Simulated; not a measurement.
Relaxed bulk TiRh3:

```
Ti Rh
1.0
     3.84840    0.00000    0.00000
     0.00000    3.84840    0.00000
     0.00000    0.00000    3.84840
Ti Rh
1 3
Direct
  0.00000 0.00000 0.00000
  0.00000 0.50000 0.50000
  0.50000 0.00000 0.50000
  0.50000 0.50000 0.00000
```

Miller indices refer to the conventional cell of Pm-3m (No. 221), a = 3.848 Å, b = 3.848 Å, c = 3.848 Å, α = 90.00°, β = 90.00°, γ = 90.00°.

Consider the (100) slab of 5 planes, 7.7 Å thick with 15 Å of vacuum as cut; outer planes TiRh (top) and TiRh (bottom), all atoms relaxed.

Theory: DFT PBE, scalar-relativistic, plane waves, PAW. Cutoff 420 eV; k points 9×9×1 on the computed 10-atom cell (Γ-centred); Gaussian smearing, width 0.10 eV; no spin polarisation. The cell repeats along c with a dipole correction in the vacuum.

The slab isn't stoichiometric (Ti3Rh7), so its surface energy depends on the chemical potentials; it is given with the excess atoms taken from the element's standard state, a limit at which the compound may itself be unstable, so the figure can be too low.

Question: Estimate the surface energy with the excess atoms taken from the elements.

Answer: 1.76 J/m².

Question: Predict the work function.

Answer: 4.74 eV.

Question: The top two planes lie 1.924 Å apart in the bulk. How does relaxation change this?

Answer: The spacing becomes 1.822 Å (-5.3 %), and the top plane rumples by 0.195 Å.

Spin polarisation was left out, and a magnetic state may lie lower.

Run times: 6 of the runs behind this took 2.7 s to 4.7 min of wall time each (median 16 s), on 1 to 4 threads of Intel Xeon Platinum 8559C (Emerald Rapids), where recorded. For example: PBE cell relaxation (4 atoms), 27 s on one thread; PBE single point (2 runs, 4 to 10 atoms), 3.8 to 54 s each on one thread; PBE relaxation (10 atoms), 4.7 min on one thread. This isn't a like-for-like benchmark. Some hosts were shared, and the program was a development build.
